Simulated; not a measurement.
**Computed properties of TiCu**

TiCu:
```xyz
4
Lattice="3.1011 0.0000 0.0000 0.0000 3.1011 0.0000 0.0000 0.0000 5.8656" Properties=species:S:1:pos:R:3 pbc="T T T"
Ti     0.0000     1.5506     2.0774
Ti     1.5506     0.0000     3.7882
Cu     0.0000     1.5506     5.2241
Cu     1.5506     0.0000     0.6415
```

Space group P4/nmm (No. 129); conventional cell a = 3.1011 Å, b = 3.1011 Å, c = 5.8656 Å, α = 90.00°, β = 90.00°, γ = 90.00°.

Method: the unnamed program at the r²SCAN level (PAW). Geometry: relaxed at this level of theory. Other levels are named where they apply.

Cell and energy:

* **Volume per atom**: 14.10 Å³
* **Density**: 6.56 g/cm³
* **Formation energy from the elements (no fitted shifts)**: -0.14 eV/atom

Electronic structure:

* **Electronic character**: metallic (no gap)
* **Density of states at the Fermi level**: 0.59 states/eV per atom (mean over ±0.08 eV)

Measured values beside these (the calculation is for a static lattice, so differences also hold thermal and zero-point effects unless the basis says static lattice):

| quantity | measured | r²SCAN | basis and source |
|---|---|---|---|
| ΔH_f (eV/atom) | -0.10 | -0.14 | room temperature; 298 K; as given in Amanda Wang, Ryan Kingsbury, Matthew McDermott et al., Scientific Reports (2021), doi:10.1038/s41598-021-94550-5 |

The workflow started from a Materials Project entry (that database holds measured and hypothetical structures alike); the Crystallography Open Database files this formula in space group No. 129, but the cells were not matched. Whether it is the stable phase at ambient conditions was not checked. The r²SCAN relaxation kept the symmetry of its start; its stability against distortions is not shown here. The run is not spin-polarised. Axis ratios of metals converge slowly with the k-mesh, so a and c are less sure than the volume. The references are the lowest solids computed at this level, not always the standard phases.

Potentials: the later of the program's two PAW sets.
